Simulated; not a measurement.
**C2HAl (singlet): one geometry, many settings at a displaced geometry (v1)**

What do other methods and options give for C2HAl (singlet) at this geometry, and how long do they take?

Computed with an electronic-structure code, Gaussian basis. Level: the settings change from run to run.

18 further runs of the same task are left out: 8 that didn't finish, 10 set aside as unsound or not needed. Runs told in other sessions of the task aren't counted.

### Step 1. The system

The geometry is a PBE0/def2-TZVP stationary point (not a proven minimum) with its atoms shifted at random (size 0.040 Å).

4 atoms, charge 0, spin multiplicity 1.

Atoms are counted from 1 here; the program's logs count them from 0.

Bond lengths: Al1–C3 2.023 Å, C2–C3 1.176 Å, C2–H4 1.082 Å. Angles: C3–C2–H4 177.2°, Al1–C3–C2 174.5°.

As a file:

```xyz
4
C2HAl
Al    0.00234   -0.00185    2.37280
C     0.00150   -0.01799   -0.82186
C     0.04947    0.04132    0.35123
H    -0.05331   -0.02149   -1.90217
```

### Step 2. CCSD on RHF/STO-3G

in.yaml

```yaml
crystal:
  periodic: [false, false, false]
  atoms:
    - {symbol: Al, position_ang: [0.002337, -0.001845, 2.372796]}
    - {symbol: C, position_ang: [0.001504, -0.017987, -0.821857]}
    - {symbol: C, position_ang: [0.049468, 0.041323, 0.351230]}
    - {symbol: H, position_ang: [-0.053309, -0.021491, -1.902168]}
basis:
  gaussian: {orbitals: STO-3G}
magnetization: {spin_polarized: false}
correlation: {method: ccsd, electrons: valence}
scf: {lower_state_search: off}
```

On the command line:

```
$ dft run in.yaml --threads 1 --pin off --events-out ev --progress --plain --max-ram 2393MiB
```

Output:

```text
Functional definition: HF
  name "HF"
  cite "Fock, Z. Phys. 61, 126 (1930) doi:10.1007/BF01340294"
  parent pbe
  exchange = exact_x
  correlation = 0
these checks for a lower state are left out or cut short: stability, starts, cluster_reference, orbital_swaps, neighbouring_geometries, increment
240 factors; integrals over basis functions are off by at most 5.6e-5 eV
mean field evaluation 1: about -8550.9803 eV, gradient 1.5e1 eV
mean field evaluation 2: about -8550.9899 eV, gradient 1.5e1 eV
mean field evaluation 4: about -8552.0186 eV, gradient 3.0e0 eV
mean field evaluation 8: about -8552.0462 eV, gradient 1.5e-2 eV
mean field -8552.04616838 eV, -314.2818999028 hartree, gradient 2.2e-6 eV, S^2 0.000000; 0 other end points of the search recorded, 0 dependent functions left out
7 core orbitals not correlated: weight in the atoms' cores, before any rotation towards them, 1.000 or more for the frozen orbitals, at most 0.000 for the correlated occupied ones
reference -8552.04616838 eV, -314.2818999028 hartree; 6, 6 occupied and 7, 7 virtual orbitals, 240 factors
second order -4.42126836 eV of doubles, -0.00000000 eV of singles
cycle   1  -4.69205176 eV  change   -2.7e-1 eV  update   7.5e-2
cycle   2  -5.05104603 eV  change   -3.6e-1 eV  update   3.5e-2
cycle   3  -5.09244827 eV  change   -4.1e-2 eV  update   9.3e-3
cycle   4  -5.10196468 eV  change   -9.5e-3 eV  update   3.7e-3
cycle   5  -5.10764626 eV  change   -5.7e-3 eV  update   1.2e-3
cycle   6  -5.10875578 eV  change   -1.1e-3 eV  update   3.2e-4
cycle   7  -5.10880127 eV  change   -4.5e-5 eV  update   6.5e-5
cycle   8  -5.10887891 eV  change   -7.8e-5 eV  update   1.8e-5
cycle   9  -5.10888477 eV  change   -5.9e-6 eV  update   4.8e-6
Total energy: -8557.15505315 eV, -314.4696479552 hartree
Checks for a lower state left out: stability, starts, cluster_reference, orbital_swaps, neighbouring_geometries, increment
```

It took 0.12 s on 1 thread of Arm Neoverse V1, shared host.

From the report: correlation -5.1089 eV; T1 0.007; largest double amplitude 0.10.

### Step 3. CCSD on RHF/STO-3G

in.yaml, as its differences from that of step 2:

```diff
@@ -10,3 +10,3 @@
 magnetization: {spin_polarized: false}
-correlation: {method: ccsd, electrons: valence}
+correlation: {method: ccsd, electrons: outside_noble_gas}
 scf: {lower_state_search: off}
```

Launched as before.

Output, shortened:

```text
Functional definition: HF
  name "HF"
  cite "Fock, Z. Phys. 61, 126 (1930) doi:10.1007/BF01340294"
  parent pbe
[...]
240 factors; integrals over basis functions are off by at most 5.6e-5 eV
[...]
mean field -8552.04616838 eV, -314.2818999028 hartree, gradient 2.2e-6 eV, S^2 0.000000; 0 other end points of the search recorded, 0 dependent functions left out
7 core orbitals not correlated: weight in the atoms' cores, before any rotation towards them, 1.000 or more for the frozen orbitals, at most 0.000 for the correlated occupied ones
reference -8552.04616838 eV, -314.2818999028 hartree; 6, 6 occupied and 7, 7 virtual orbitals, 240 factors
second order -4.42126836 eV of doubles, -0.00000000 eV of singles
cycle   1  -4.69205176 eV  change   -2.7e-1 eV  update   7.5e-2
[...]
cycle   9  -5.10888477 eV  change   -5.9e-6 eV  update   4.8e-6
Total energy: -8557.15505315 eV, -314.4696479552 hartree
Checks for a lower state left out: stability, starts, cluster_reference, orbital_swaps, neighbouring_geometries, increment
```

Run time: 0.12 s. Hardware: 1 thread of Arm Neoverse V1, shared host.

From the report: correlation -5.1089 eV; T1 0.007; largest double amplitude 0.10.

### Step 4. MP2 on RHF/def2-mTZVP

in.yaml, as its differences from that of step 3:

```diff
@@ -8,5 +8,5 @@
 basis:
-  gaussian: {orbitals: STO-3G}
+  gaussian: {orbitals: def2-mTZVP, point_charges: [{charge: 0.50, position_ang: [4.274, 0.800, 0.473]}]}
 magnetization: {spin_polarized: false}
-correlation: {method: ccsd, electrons: outside_noble_gas}
-scf: {lower_state_search: off}
+correlation: {method: mp2, electrons: valence}
+scf: {lower_state_search: light}
```

Same command.

Output:

```text
Functional definition: HF
  name "HF"
  cite "Fock, Z. Phys. 61, 126 (1930) doi:10.1007/BF01340294"
  parent pbe
  exchange = exact_x
  correlation = 0
579 factors; integrals over basis functions are off by at most 9.0e-4 eV
mean field evaluation 1: about -8655.4859 eV, gradient 3.0e1 eV
mean field evaluation 2: about -8655.5068 eV, gradient 3.0e1 eV
mean field evaluation 4: about -8658.2603 eV, gradient 2.7e0 eV
mean field evaluation 8: about -8658.2956 eV, gradient 3.1e-4 eV
mean field -8658.29559721 eV, -318.1864943938 hartree, gradient 2.2e-6 eV, S^2 0.000000; 0 other end points of the search recorded, 0 dependent functions left out; unrestricted orbitals would lower it
7 core orbitals not correlated: weight in the atoms' cores, before any rotation towards them, 1.000 or more for the frozen orbitals, at most 0.000 for the correlated occupied ones
reference -8658.29559721 eV, -318.1864943938 hartree; 6, 6 occupied and 50, 50 virtual orbitals, 579 factors
second order -7.83684964 eV of doubles, -0.00000000 eV of singles
Total energy: -8666.13244684 eV, -318.4744933059 hartree
```

Wall time 0.54 s (1 thread of Arm Neoverse V1, shared host).

### Step 5. BCCD on RHF/cc-pVDZ

in.yaml, as its differences from that of step 4:

```diff
@@ -8,5 +8,4 @@
 basis:
-  gaussian: {orbitals: def2-mTZVP, point_charges: [{charge: 0.50, position_ang: [4.274, 0.800, 0.473]}]}
+  gaussian: {orbitals: cc-pVDZ}
 magnetization: {spin_polarized: false}
-correlation: {method: mp2, electrons: valence}
-scf: {lower_state_search: light}
+correlation: {method: bccd, electrons: valence, diis_vectors: 1}
```

Same command.

Output, shortened:

```text
Functional definition: HF
  name "HF"
  cite "Fock, Z. Phys. 61, 126 (1930) doi:10.1007/BF01340294"
  parent pbe
[...]
492 factors; integrals over basis functions are off by at most 1.3e-3 eV
[...]
mean field -8657.65393064 eV, -318.1629135823 hartree, gradient 2.5e-6 eV, S^2 0.000000; 2 other end points of the search recorded, 0 dependent functions left out
7 core orbitals not correlated: weight in the atoms' cores, before any rotation towards them, 1.000 or more for the frozen orbitals, at most 0.000 for the correlated occupied ones
reference -8657.65393064 eV, -318.1629135823 hartree; 6, 6 occupied and 38, 38 virtual orbitals, 492 factors
second order -7.75359109 eV of doubles, -0.00000000 eV of singles
cycle   1  -8.05817037 eV  change   -3.0e-1 eV  update   9.0e-2
[...]
cycle  17  -8.45467875 eV  change   -3.3e-6 eV  update   2.2e-6
Total energy: -8666.10860938 eV, -318.4736172955 hartree
```

It took 1.1 s on 1 thread of Arm Neoverse V1, shared host.

From the report: correlation -8.4547 eV; largest double amplitude 0.10.

### Step 6. BCCD(T) on RHF/cc-pVDZ

in.yaml, as its differences from that of step 5:

```diff
@@ -10,2 +10,3 @@
 magnetization: {spin_polarized: false}
-correlation: {method: bccd, electrons: valence, diis_vectors: 1}
+hamiltonian: {pseudopotentials: {relativity: none}}
+correlation: {method: bccd_t, electrons: outside_noble_gas}
```

Launched as before.

Output, shortened:

```text
Functional definition: HF
  name "HF"
  cite "Fock, Z. Phys. 61, 126 (1930) doi:10.1007/BF01340294"
  parent pbe
[...]
492 factors; integrals over basis functions are off by at most 1.3e-3 eV
[...]
mean field -8657.65393064 eV, -318.1629135823 hartree, gradient 2.5e-6 eV, S^2 0.000000; 2 other end points of the search recorded, 0 dependent functions left out
7 core orbitals not correlated: weight in the atoms' cores, before any rotation towards them, 1.000 or more for the frozen orbitals, at most 0.000 for the correlated occupied ones
reference -8657.65393064 eV, -318.1629135823 hartree; 6, 6 occupied and 38, 38 virtual orbitals, 492 factors
second order -7.75359109 eV of doubles, -0.00000000 eV of singles
cycle   1  -8.05817037 eV  change   -3.0e-1 eV  update   9.0e-2
[...]
cycle  10  -8.45468138 eV  change   -3.5e-6 eV  update   5.2e-6
perturbative correction -0.37698556 eV, -0.0138539639 hartree
Total energy: -8666.48559758 eV, -318.4874713562 hartree
```

It took 0.96 s on 1 thread of Arm Neoverse V1, shared host.

From the report: correlation -8.8317 eV; largest double amplitude 0.10.

### Step 7. CCSD(T)/cc-pVDZ

in.yaml, as its differences from that of step 6:

```diff
@@ -9,4 +9,5 @@
   gaussian: {orbitals: cc-pVDZ}
-magnetization: {spin_polarized: false}
-hamiltonian: {pseudopotentials: {relativity: none}}
-correlation: {method: bccd_t, electrons: outside_noble_gas}
+magnetization: {spin_polarized: true, initial_magnetization: 0}
+hamiltonian: {xc: {name: r2SCAN}, pseudopotentials: {relativity: none}}
+correlation: {method: ccsd_t, electrons: outside_noble_gas}
+output: {forces: true}
```

The command is unchanged.

Output, shortened:

```text
Functional definition: r2SCAN
  name "r2SCAN"
  cite "Furness, Kaplan, Ning, Perdew & Sun, J. Phys. Chem. Lett. 11, 8208 (2020) doi:10.1021/acs.jpclett.0c02405"
  cite "Furness, Kaplan, Ning, Perdew & Sun, J. Phys. Chem. Lett. 11, 9248 (2020) doi:10.1021/acs.jpclett.0c03077"
  parent r2scan
[...]
492 factors; integrals over basis functions are off by at most 1.3e-3 eV
[...]
mean field -8682.23062342 eV, -319.0660903834 hartree, gradient 5.5e-6 eV, S^2 0.000000; 4 other end points of the search recorded, 0 dependent functions left out
7 core orbitals not correlated: weight in the atoms' cores, before any rotation towards them, 1.000 or more for the frozen orbitals, at most 0.000 for the correlated occupied ones
reference -8657.31318001 eV, -318.1503912276 hartree; 6, 6 occupied and 38, 38 virtual orbitals, 492 factors
second order -8.09369806 eV of doubles, -0.22176637 eV of singles
cycle   1  -8.29442929 eV  change    1.6e-2 eV  update   9.2e-2
[...]
cycle  14  -8.73126678 eV  change   -1.2e-7 eV  update   1.8e-7
perturbative correction -0.39004872 eV, -0.0143340261 hartree
[...]
Total energy: -8666.43449551 eV, -318.4855933898 hartree
Atom 0 at     0.002337    -0.001845     2.372796 Å, force     0.024296     0.019344    -0.302847 eV/Å
Atom 1 at     0.001504    -0.017987    -0.821857 Å, force    -0.356527    -0.264606    -8.063760 eV/Å
Atom 2 at     0.049468     0.041323     0.351230 Å, force     0.301374     0.307326     8.335262 eV/Å
Atom 3 at    -0.053309    -0.021491    -1.902168 Å, force     0.030856    -0.062064     0.031345 eV/Å
Dipole moment:    -0.012222    -0.003079    -0.092573 e Å
```

Wall time 14 s (1 thread of Arm Neoverse V1, shared host).

From the report: ⟨S²⟩ of the determinant 0.000 (pure singlet: 0.00); correlation -9.1213 eV; T1 0.015; largest double amplitude 0.10. The orbitals are Kohn-Sham ones, so correlation energy and T1 don't compare with those on Hartree-Fock orbitals.

### Step 8. CCSDT on UHF/STO-3G

in.yaml, as its differences from that of step 7:

```diff
@@ -8,6 +8,6 @@
 basis:
-  gaussian: {orbitals: cc-pVDZ}
+  gaussian: {orbitals: STO-3G}
 magnetization: {spin_polarized: true, initial_magnetization: 0}
-hamiltonian: {xc: {name: r2SCAN}, pseudopotentials: {relativity: none}}
-correlation: {method: ccsd_t, electrons: outside_noble_gas}
+correlation: {method: ccsdt, electrons: outside_noble_gas}
+accuracy: high
 output: {forces: true}
```

The command is unchanged.

Output, shortened:

```text
Functional definition: HF
  name "HF"
  cite "Fock, Z. Phys. 61, 126 (1930) doi:10.1007/BF01340294"
  parent pbe
[...]
342 factors; integrals over basis functions are off by at most 8.0e-9 eV
[...]
mean field -8552.04620455 eV, -314.2819012321 hartree, gradient 2.9e-8 eV, S^2 0.000000; 5 other end points of the search recorded, 0 dependent functions left out
7 core orbitals not correlated: weight in the atoms' cores, before any rotation towards them, 1.000 or more for the frozen orbitals, at most 0.000 for the correlated occupied ones
reference -8552.04620455 eV, -314.2819012321 hartree; 6, 6 occupied and 7, 7 virtual orbitals, 342 factors
second order -4.42127763 eV of doubles, -0.00000000 eV of singles
cycle   1  -4.69205628 eV  change   -2.7e-1 eV  update   7.7e-2
[...]
cycle  26  -5.15408454 eV  change  -2.7e-10 eV  update  7.6e-10
[...]
Total energy: -8557.20028909 eV, -314.4713103453 hartree
Atom 0 at     0.002337    -0.001845     2.372796 Å, force     0.050143     0.044385    -0.761919 eV/Å
Atom 1 at     0.001504    -0.017987    -0.821857 Å, force    -0.265016    -0.113006    -6.120251 eV/Å
Atom 2 at     0.049468     0.041323     0.351230 Å, force     0.188152     0.151779     7.101847 eV/Å
Atom 3 at    -0.053309    -0.021491    -1.902168 Å, force     0.026721    -0.083158    -0.219677 eV/Å
Dipole moment:    -0.014573    -0.007845     0.567142 e Å
```

Wall time 2.8 s (1 thread of Arm Neoverse V1, shared host).

From the report: ⟨S²⟩ of the determinant 0.000 (pure singlet: 0.00); correlation -5.1541 eV; T1 0.007; largest double amplitude 0.10.

### Step 9. CCSD(T) on UHF/cc-pVDZ

in.yaml, as its differences from that of step 8:

```diff
@@ -8,5 +8,5 @@
 basis:
-  gaussian: {orbitals: STO-3G}
+  gaussian: {orbitals: cc-pVDZ}
 magnetization: {spin_polarized: true, initial_magnetization: 0}
-correlation: {method: ccsdt, electrons: outside_noble_gas}
+correlation: {method: ccsd_t, electrons: outside_noble_gas}
 accuracy: high
```

Launched as before.

Output, shortened:

```text
Functional definition: HF
  name "HF"
  cite "Fock, Z. Phys. 61, 126 (1930) doi:10.1007/BF01340294"
  parent pbe
[...]
1009 factors; integrals over basis functions are off by at most 3.3e-9 eV
[...]
mean field -8657.65396854 eV, -318.1629149753 hartree, gradient 1.2e-8 eV, S^2 0.000000; 11 other end points of the search recorded, 0 dependent functions left out
determinant -8657.65396854 eV, -318.1629149753 hartree, with singles and doubles -8666.12525573 eV, -318.4742290374 hartree
determinant -8654.94450381 eV, -318.0633439828 hartree, with singles and doubles -8663.30337639 eV, -318.3705268843 hartree
determinant -8654.94076763 eV, -318.0632066807 hartree, with singles and doubles -8663.29590135 eV, -318.3702521817 hartree
7 core orbitals not correlated: weight in the atoms' cores, before any rotation towards them, 1.000 or more for the frozen orbitals, at most 0.000 for the correlated occupied ones
reference -8657.65396854 eV, -318.1629149753 hartree; 6, 6 occupied and 38, 38 virtual orbitals, 1009 factors
second order -7.75362123 eV of doubles, -0.00000000 eV of singles
cycle   1  -8.47130762 eV  change   -2.0e-5 eV  update   4.1e-4
[...]
cycle  17  -8.47139384 eV  change   3.6e-10 eV  update  9.8e-10
perturbative correction -0.35946737 eV, -0.0132101822 hartree
[...]
Total energy: -8666.48482975 eV, -318.4874431388 hartree
Atom 0 at     0.002337    -0.001845     2.372796 Å, force     0.024560     0.019562    -0.309606 eV/Å
Atom 1 at     0.001504    -0.017987    -0.821857 Å, force    -0.356165    -0.263487    -8.051950 eV/Å
Atom 2 at     0.049468     0.041323     0.351230 Å, force     0.300287     0.306009     8.323538 eV/Å
Atom 3 at    -0.053309    -0.021491    -1.902168 Å, force     0.031319    -0.062084     0.038019 eV/Å
Dipole moment:    -0.012264    -0.003110    -0.091124 e Å
```

Run time: 18 s. Hardware: 1 thread of Arm Neoverse V1, shared host; peak memory 0.29 GiB.

From the report: ⟨S²⟩ of the determinant 0.000 (pure singlet: 0.00); correlation -8.8309 eV; T1 0.013; largest double amplitude 0.10.

### Step 10. CCSD(T)/cc-pVDZ

in.yaml, as its differences from that of step 9:

```diff
@@ -10,3 +10,4 @@
 magnetization: {spin_polarized: true, initial_magnetization: 0}
-correlation: {method: ccsd_t, electrons: outside_noble_gas}
+hamiltonian: {xc: {name: r2SCAN}}
+correlation: {method: ccsd_t, electrons: valence, diis_vectors: 2}
 accuracy: high
```

Same command.

Output, shortened:

```text
Functional definition: r2SCAN
  name "r2SCAN"
  cite "Furness, Kaplan, Ning, Perdew & Sun, J. Phys. Chem. Lett. 11, 8208 (2020) doi:10.1021/acs.jpclett.0c02405"
  cite "Furness, Kaplan, Ning, Perdew & Sun, J. Phys. Chem. Lett. 11, 9248 (2020) doi:10.1021/acs.jpclett.0c03077"
  parent r2scan
[...]
1009 factors; integrals over basis functions are off by at most 3.3e-9 eV
[...]
mean field -8682.23060927 eV, -319.0660898635 hartree, gradient 5.3e-8 eV, S^2 0.000000; 4 other end points of the search recorded, 0 dependent functions left out
7 core orbitals not correlated: weight in the atoms' cores, before any rotation towards them, 1.000 or more for the frozen orbitals, at most 0.000 for the correlated occupied ones
reference -8657.31322118 eV, -318.1503927406 hartree; 6, 6 occupied and 38, 38 virtual orbitals, 1009 factors
second order -8.09372586 eV of doubles, -0.22176249 eV of singles
cycle   1  -8.29443741 eV  change    1.6e-2 eV  update   9.2e-2
[...]
cycle  25  -8.73127367 eV  change   -1.4e-9 eV  update  9.3e-10
perturbative correction -0.39004838 eV, -0.0143340135 hartree
[...]
Total energy: -8666.43454322 eV, -318.4855951431 hartree
Atom 0 at     0.002337    -0.001845     2.372796 Å, force     0.024298     0.019346    -0.302889 eV/Å
Atom 1 at     0.001504    -0.017987    -0.821857 Å, force    -0.356523    -0.264600    -8.063666 eV/Å
Atom 2 at     0.049468     0.041323     0.351230 Å, force     0.301368     0.307318     8.335205 eV/Å
Atom 3 at    -0.053309    -0.021491    -1.902168 Å, force     0.030857    -0.062064     0.031350 eV/Å
Dipole moment:    -0.012221    -0.003078    -0.092571 e Å
```

It took 37 s on 1 thread of Arm Neoverse V1, shared host; peak memory 0.31 GiB.

From the report: ⟨S²⟩ of the determinant 0.000 (pure singlet: 0.00); correlation -9.1213 eV; T1 0.015; largest double amplitude 0.10. The orbitals are Kohn-Sham ones, so correlation energy and T1 don't compare with those on Hartree-Fock orbitals.

### Step 11. All runs side by side


| level | correlated | functions | energy (eV) | from RCCSDT(Q) (meV) | time |
| --- | --- | --- | --- | --- | --- |
| CCSD on RHF/STO-3G | valence | 20 | -8557.1551 |  | 0.12 s |
| CCSD on RHF/STO-3G | outside noble gas | 20 | -8557.1551 |  | 0.12 s |
| MP2 on RHF/def2-mTZVP (beside a point charge) | valence | 63 | -8666.1324 |  | 0.54 s |
| BCCD on RHF/cc-pVDZ | valence | 51 | -8666.1086 | 424.1 | 1.1 s |
| BCCD(T) on RHF/cc-pVDZ | outside noble gas | 51 | -8666.4856 |  | 0.96 s |
| CCSD(T)/cc-pVDZ (on r2SCAN orbitals) | outside noble gas | 51 | -8666.4345 |  | 14 s |
| CCSDT on UHF/STO-3G | outside noble gas | 20 | -8557.2003 |  | 2.8 s |
| CCSD(T) on UHF/cc-pVDZ | outside noble gas | 51 | -8666.4848 | 47.9 | 18 s |
| CCSD(T)/cc-pVDZ (on r2SCAN orbitals) | valence | 51 | -8666.4345 | 98.2 | 37 s |

### Step 12. Summary of results

| quantity | value |
| --- | --- |
| runs | 9 |
| quickest | CCSD on RHF/STO-3G, 0.12 s |
| slowest | CCSD(T)/cc-pVDZ (on r2SCAN orbitals), 37 s |

What this shows: Total energies in different bases, with other cores or another treatment of relativity can't be set against each other. CCSD(T)/cc-pVDZ (on r2SCAN orbitals) took 304 times as long as CCSD on RHF/STO-3G; the jobs differ in more than the method. Among the correlated runs with a miss given, it spans +48 to +424 meV. Cores frozen from Kohn-Sham orbitals shift the total energy.
